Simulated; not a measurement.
With DFT-PBE with PAW potentials, KI in the rock salt structure (Fm-3m) relaxes to a = 7.182 Å. K has 6 nearest neighbours from 3.59 Å (octahedral); I has 6 nearest neighbours from 3.59 Å (octahedral). Its formation energy from the elements is -1.50 eV/atom, with no fitted shifts.

It is gapped at this level: 3.86 eV (direct). The valence maximum lies at Γ and the conduction minimum at Γ.

Measured, for comparison: gap (eV) 6.10 [temperature not stated; as given in arXiv:cond-mat/9809176] against 3.86 (no spin–orbit coupling); ΔH_f (eV/atom) -1.70 [room temperature; 298 K; as given in Amanda Wang, Ryan Kingsbury, Matthew McDermott et al., Scientific Reports (2021), doi:10.1038/s41598-021-94550-5] against -1.50. The calculation is for a static lattice.

The cell was relaxed with PBE under the symmetry of its start. The references are the lowest solids computed at this level, not always the standard phases. Scalar-relativistic: spin–orbit coupling is off unless named, which matters more the heavier the elements.

Potentials: the later of the program's two PAW sets.
